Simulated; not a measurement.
# BeMgH2 (triplet): one geometry, many settings

What do other methods and options give for BeMgH2 (triplet) at this geometry, and how long do they take?

The runs use an electronic-structure code, Gaussian basis; the settings change from run to run.

23 further runs of the same task are left out: 3 for a known fault of the program, 9 that didn't finish, 11 set aside as unsound or not needed. Runs told in other sessions of the task aren't counted.

### Step 1. The system

The geometry is a PBE0/def2-TZVP stationary point (not a proven minimum).

4 atoms, charge 0, spin multiplicity 3.

Atoms are counted from 1 here; the program's logs count them from 0.

Bond lengths: Be1–H3 1.420 Å, Mg2–H3 2.008 Å, Mg2–H4 1.710 Å. Angles: H3–Mg2–H4 132.1°, Be1–H3–Mg2 95.7°.

### Step 2. CISD/6-31G

Input file in.yaml:

```yaml
crystal:
  periodic: [false, false, false]
  atoms:
    - {symbol: Be, position_ang: [0.000000, -0.064014, 1.914191]}
    - {symbol: Mg, position_ang: [0.000000, -0.036767, -0.656886]}
    - {symbol: H, position_ang: [0.000000, 1.049072, 1.031751]}
    - {symbol: H, position_ang: [0.000000, 0.409865, -2.307047]}
basis:
  gaussian: {orbitals: 6-31G}
magnetization: {spin_polarized: false, initial_magnetization: 2}
correlation: {active_space: {ras: {orbitals: [2, 2, 16], electrons: 6, max_holes: 2, max_particles: 2}, fixed_orbitals: true}}
accuracy: high
output: {forces: true}
```

Command:

```console
$ dft run in.yaml --threads 1 --pin off --events-out ev --progress --plain --max-ram 2393MiB
```

The program printed:

```text
Functional definition: HF
  name "HF"
  cite "Fock, Z. Phys. 61, 126 (1930) doi:10.1007/BF01340294"
  parent pbe
  exchange = exact_x
  correlation = 0
600 factors; integrals over basis functions are off by at most 3.1e-9 eV
mean field evaluation 1: about -5856.1506 eV, gradient 8.1e0 eV
mean field evaluation 2: about -5856.1815 eV, gradient 8.1e0 eV
mean field evaluation 4: about -5857.9640 eV, gradient 1.2e0 eV
mean field evaluation 8: about -5858.0023 eV, gradient 1.2e-3 eV
mean field evaluation 16: about -5857.0198 eV, gradient 1.3e-1 eV
mean field evaluation 32: about -5858.0015 eV, gradient 1.7e-1 eV
mean field -5858.00230555 eV, -215.2776140325 hartree, gradient 3.9e-8 eV, S^2 2.000000; 6 other end points of the search recorded, 0 dependent functions left out
reference -5858.00230555 eV, -215.2776140325 hartree; 10, 8 occupied and 16, 18 virtual orbitals, 600 factors
state -5859.37156632 eV, -215.3279334377 hartree
the calculation of the forces begins
Total energy: -5859.37156632 eV, -215.3279334377 hartree
Atom 0 at     0.000000    -0.064014     1.914191 Å, force     0.000000    -0.050238     0.303510 eV/Å
Atom 1 at     0.000000    -0.036767    -0.656886 Å, force     0.000000    -0.182519     0.025136 eV/Å
Atom 2 at     0.000000     1.049072     1.031751 Å, force    -0.000000     0.112347     0.026444 eV/Å
Atom 3 at     0.000000     0.409865    -2.307047 Å, force    -0.000000     0.120410    -0.355090 eV/Å
Dipole moment:    -0.000000    -0.094591    -0.026522 e Å
```

Run time: 0.9 s. Hardware: 1 thread of Arm Neoverse V2, shared host.

From the report: 6,592 determinants.

### Step 3. NEVPT2(4,7)/6-31G

Changes to in.yaml since step 2:

```diff
@@ -10,4 +10,2 @@
 magnetization: {spin_polarized: false, initial_magnetization: 2}
-correlation: {active_space: {ras: {orbitals: [2, 2, 16], electrons: 6, max_holes: 2, max_particles: 2}, fixed_orbitals: true}}
-accuracy: high
-output: {forces: true}
+correlation: {method: sc_nevpt2, electrons: outside_noble_gas, active_space: {window: {electrons: 4, orbitals: 7}, states: [{multiplicity: 3, weights: [1, 0.5, 1]}, {multiplicity: 5, weights: [1]}], root: 0}}
```

Same command.

The program printed:

```text
Functional definition: HF
  name "HF"
  cite "Fock, Z. Phys. 61, 126 (1930) doi:10.1007/BF01340294"
  parent pbe
  exchange = exact_x
  correlation = 0
559 factors; integrals over basis functions are off by at most 1.9e-7 eV
mean field evaluation 1: about -5856.1506 eV, gradient 8.1e0 eV
mean field evaluation 2: about -5856.1815 eV, gradient 8.1e0 eV
mean field evaluation 4: about -5857.9640 eV, gradient 1.2e0 eV
mean field evaluation 8: about -5858.0023 eV, gradient 1.2e-3 eV
mean field evaluation 16: about -5857.0007 eV, gradient 5.2e-3 eV
mean field evaluation 32: about -5857.9203 eV, gradient 8.2e-1 eV
mean field -5858.00230553 eV, -215.2776140317 hartree, gradient 6.0e-6 eV, S^2 2.000000; 6 other end points of the search recorded, 0 dependent functions left out
reference -5858.00230553 eV, -215.2776140317 hartree; 10, 8 occupied and 16, 18 virtual orbitals, 559 factors
state -5858.46387368 eV, -215.2945763482 hartree
state -5857.53519535 eV, -215.2604480491 hartree
state -5855.62480663 eV, -215.1902425586 hartree
state -5858.46387368 eV, -215.2945763482 hartree; corrected -5859.12159918 eV, -215.3187473146 hartree
state -5857.53519535 eV, -215.2604480491 hartree; corrected -5858.22229763 eV, -215.2856985922 hartree
state -5855.62480663 eV, -215.1902425586 hartree; corrected -5856.45483511 eV, -215.2207455425 hartree
state -5854.09157187 eV, -215.1338972203 hartree
state -5854.09157187 eV, -215.1338972203 hartree; corrected -5854.76764216 eV, -215.1587423455 hartree
Total energy: -5859.12159918 eV, -215.3187473146 hartree
```

It took 1.3 s on 1 thread of Arm Neoverse V2, shared host.

From the report: 221 determinants; active occupations (of the averaged states) 1.67, 0.80, 0.74, 0.64, 0.08, 0.07, 0.01.

### Step 4. MRCISD+Q(2,6)/6-31G

Changes to in.yaml since step 3:

```diff
@@ -10,2 +10,2 @@
 magnetization: {spin_polarized: false, initial_magnetization: 2}
-correlation: {method: sc_nevpt2, electrons: outside_noble_gas, active_space: {window: {electrons: 4, orbitals: 7}, states: [{multiplicity: 3, weights: [1, 0.5, 1]}, {multiplicity: 5, weights: [1]}], root: 0}}
+correlation: {method: fic_mrcisd_q, electrons: outside_noble_gas, active_space: {window: {electrons: 2, orbitals: 6}}}
```

Launched as before.

The program printed:

```text
Functional definition: HF
  name "HF"
  cite "Fock, Z. Phys. 61, 126 (1930) doi:10.1007/BF01340294"
  parent pbe
  exchange = exact_x
  correlation = 0
321 factors; integrals over basis functions are off by at most 2.2e-4 eV
mean field evaluation 1: about -5856.1507 eV, gradient 8.1e0 eV
mean field evaluation 2: about -5856.1814 eV, gradient 8.1e0 eV
mean field evaluation 4: about -5857.9638 eV, gradient 1.2e0 eV
mean field evaluation 8: about -5858.0022 eV, gradient 1.2e-3 eV
mean field evaluation 16: about -5857.0006 eV, gradient 5.2e-3 eV
mean field evaluation 32: about -5857.9200 eV, gradient 8.5e-1 eV
mean field -5858.00217121 eV, -215.2776090955 hartree, gradient 6.0e-6 eV, S^2 2.000000; 6 other end points of the search recorded, 0 dependent functions left out
reference -5858.00217121 eV, -215.2776090955 hartree; 10, 8 occupied and 16, 18 virtual orbitals, 321 factors
state -5858.06451613 eV, -215.2799002290 hartree
contracted CI cycle   1: correlation 0.00000000 eV, 0.0000000000 hartree, residual 6.96e0 eV
contracted CI cycle   2: correlation -1.22273636 eV, -0.0449347325 hartree, residual 1.37e0 eV
contracted CI cycle   3: correlation -1.30007124 eV, -0.0477767367 hartree, residual 4.71e-1 eV
contracted CI cycle   4: correlation -1.30880931 eV, -0.0480978549 hartree, residual 1.61e-1 eV
contracted CI cycle   5: correlation -1.30977739 eV, -0.0481334313 hartree, residual 6.20e-2 eV
contracted CI cycle   6: correlation -1.30990202 eV, -0.0481380113 hartree, residual 2.58e-2 eV
contracted CI cycle   7: correlation -1.30992629 eV, -0.0481389032 hartree, residual 9.95e-3 eV
contracted CI cycle   8: correlation -1.30993024 eV, -0.0481390484 hartree, residual 4.47e-3 eV
contracted CI cycle   9: correlation -1.30993097 eV, -0.0481390753 hartree, residual 1.79e-3 eV
contracted CI cycle  10: correlation -1.30993109 eV, -0.0481390795 hartree, residual 7.47e-4 eV
state -5858.06451613 eV, -215.2799002290 hartree; corrected -5859.44227747 eV, -215.3305320243 hartree
Total energy: -5859.44227747 eV, -215.3305320243 hartree
```

It took 1.1 s on 1 thread of Arm Neoverse V2, shared host.

From the report: 36 determinants; active occupations 1.00, 1.00, 0.00, 0.00, 0.00, 0.00.

### Step 5. CISDT/6-31G

Changes to in.yaml since step 4:

```diff
@@ -10,2 +10,2 @@
 magnetization: {spin_polarized: false, initial_magnetization: 2}
-correlation: {method: fic_mrcisd_q, electrons: outside_noble_gas, active_space: {window: {electrons: 2, orbitals: 6}}}
+correlation: {active_space: {ras: {orbitals: [2, 2, 16], electrons: 6, max_holes: 3, max_particles: 3}, fixed_orbitals: true}}
```

The command is unchanged.

The program printed:

```text
Functional definition: HF
  name "HF"
  cite "Fock, Z. Phys. 61, 126 (1930) doi:10.1007/BF01340294"
  parent pbe
  exchange = exact_x
  correlation = 0
321 factors; integrals over basis functions are off by at most 2.2e-4 eV
mean field evaluation 1: about -5856.1507 eV, gradient 8.1e0 eV
mean field evaluation 2: about -5856.1814 eV, gradient 8.1e0 eV
mean field evaluation 4: about -5857.9638 eV, gradient 1.2e0 eV
mean field evaluation 8: about -5858.0022 eV, gradient 1.2e-3 eV
mean field evaluation 16: about -5857.0006 eV, gradient 5.2e-3 eV
mean field evaluation 32: about -5857.9200 eV, gradient 8.5e-1 eV
mean field -5858.00217121 eV, -215.2776090955 hartree, gradient 6.0e-6 eV, S^2 2.000000; 6 other end points of the search recorded, 0 dependent functions left out
reference -5858.00217121 eV, -215.2776090955 hartree; 10, 8 occupied and 16, 18 virtual orbitals, 321 factors
state -5859.40917010 eV, -215.3293153510 hartree
Total energy: -5859.40917010 eV, -215.3293153510 hartree
```

Wall time 0.57 s (1 thread of Arm Neoverse V2, shared host).

From the report: 57,296 determinants.

### Step 6. HF (UHF)/STO-3G

Input file in.yaml:

```yaml
crystal:
  periodic: [false, false, false]
  atoms:
    - {symbol: Be, position_ang: [0.000000, -0.064014, 1.914191]}
    - {symbol: Mg, position_ang: [0.000000, -0.036767, -0.656886]}
    - {symbol: H, position_ang: [0.000000, 1.049072, 1.031751]}
    - {symbol: H, position_ang: [0.000000, 0.409865, -2.307047]}
basis:
  gaussian: {orbitals: STO-3G}
magnetization: {spin_polarized: true, initial_magnetization: 2}
hamiltonian: {xc: hf}
output: {forces: true, orbitals: {seedname: orbitals}}
```

Launched as before.

The program printed:

```text
Functional definition: HF
  name "HF"
  cite "Fock, Z. Phys. 61, 126 (1930) doi:10.1007/BF01340294"
  parent pbe
  exchange = exact_x
  correlation = 0
165 factors; integrals over basis functions are off by at most 1.7e-3 eV
mean field evaluation 1: about -5780.9121 eV, gradient 1.0e1 eV
mean field evaluation 2: about -5781.1869 eV, gradient 1.1e1 eV
mean field evaluation 4: about -5784.4281 eV, gradient 2.6e0 eV
mean field evaluation 8: about -5784.6719 eV, gradient 1.8e-1 eV
mean field evaluation 16: about -5784.0224 eV, gradient 1.9e0 eV
mean field evaluation 32: about -5784.0224 eV, gradient 1.9e0 eV
mean field -5784.67356740 eV, -212.5828326094 hartree, gradient 1.1e-5 eV, S^2 2.002031; 0 other end points of the search recorded, 0 dependent functions left out
the calculation of the forces begins
reference -5784.67356740 eV, -212.5828326094 hartree; 10, 8 occupied and 6, 8 virtual orbitals, 165 factors
Total energy: -5784.67356740 eV, -212.5828326094 hartree
Atom 0 at     0.000000    -0.064014     1.914191 Å, force     0.000000     0.641767    -2.507867 eV/Å
Atom 1 at     0.000000    -0.036767    -0.656886 Å, force     0.000000     1.110578    -1.058711 eV/Å
Atom 2 at     0.000000     1.049072     1.031751 Å, force     0.000000    -0.746741     0.605728 eV/Å
Atom 3 at     0.000000     0.409865    -2.307047 Å, force    -0.000000    -1.005604     2.960851 eV/Å
Dipole moment:    -0.000000    -0.329762    -0.605047 e Å
```

Run time: 0.12 s. Hardware: 1 thread of Arm Neoverse V2, shared host.

From the report: ⟨S²⟩ of the determinant 2.002 (pure triplet: 2.00).

[end of part 1 of 2]
